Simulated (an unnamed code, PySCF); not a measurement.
For diamond, r²SCAN in the unnamed code (plane waves, PAW) gives:

lattice constant a: 3.560 Å
bulk modulus: 451 GPa
cohesive energy: 7.50 eV/atom

Question: What does CCSD(T) (PySCF, GTH pseudopotentials, Gaussian basis) give for the same quantities?

Answer: 
- lattice constant a: 3.552 Å (shrinks by 0.2 %)
- bulk modulus: 450 GPa (is nearly the same)
- cohesive energy: 7.69 eV/atom (grows by 0.19 eV/atom)

For comparison: lattice constant a 3.553 Å (measured, static lattice: zero-point anharmonic expansion removed, our sources range from 3.543 to 3.555; as tabulated in Mejia-Rodriguez and Trickey (2018), arXiv:1807.09216); bulk modulus 455 GPa (measured, 0 K value with the zero-point phonon effect removed; as tabulated in Mejia-Rodriguez and Trickey (2018), arXiv:1807.09216); cohesive energy 7.55 eV/atom (measured, static lattice: zero-point vibration energy added; as tabulated in Mejia-Rodriguez and Trickey (2018), arXiv:1807.09216).

Changes are worked out from the printed values. The CCSD(T) values are uncertain by at least 0.02 Å, 3 % and 0.12 eV/atom (k mesh, basis and local threshold), so the differences in lattice constant and bulk modulus are not resolved.

Unless a cell is named, each level is at its own relaxed cell (r²SCAN 5.64, CCSD(T) 5.60 Å³/atom).

The unnamed code's density-functional and Hartree–Fock values are scalar-relativistic unless marked +SOC, with PAW data made under PBE.

The unnamed code is a program for electronic structure.
